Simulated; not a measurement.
System: zinc-blende CuCl. Method: r²SCAN (plane waves, PAW).

Settings: plane-wave cutoff 560 eV, 12×12×12 k mesh, Fermi–Dirac smearing 0.01 eV, no spin polarisation, scalar-relativistic PAW data made under PBE.

The volume scan:

| V (Å³/atom) | E − E_lowest (meV/atom) | P (GPa) |
|---|---|---|
| 18.067 | 13.86 | 4.11 |
| 18.452 | 5.90 | 2.57 |
| 18.836 | 1.41 | 1.20 |
| 19.220 | 0.00 | -0.01 |
| 19.605 | 1.32 | -1.08 |
| 19.989 | 5.07 | -2.02 |
| 20.374 | 10.95 | -2.86 |

Problem. Fit the third-order Birch–Murnaghan equation and give B0 and B′.

Solution. V0 = 19.218 Å³/atom, B0 = 56.9 GPa, B′ = 5.1 (fit to the energies at full precision).

Measured, for comparison: bulk modulus 38.1 GPa (temperature not stated, not corrected to a static lattice; as tabulated in Gopakumar et al. (2017), arXiv:1612.07068); equilibrium volume per atom 19.79 Å³/atom (low temperature, extrapolated to low temperature; as tabulated in arXiv:1206.3780). Computed (rounded) less measured: bulk modulus +49 %, equilibrium volume per atom -2.9 %.

Static lattice: no zero-point or thermal effects.

The result took around 100 core-seconds (rough).
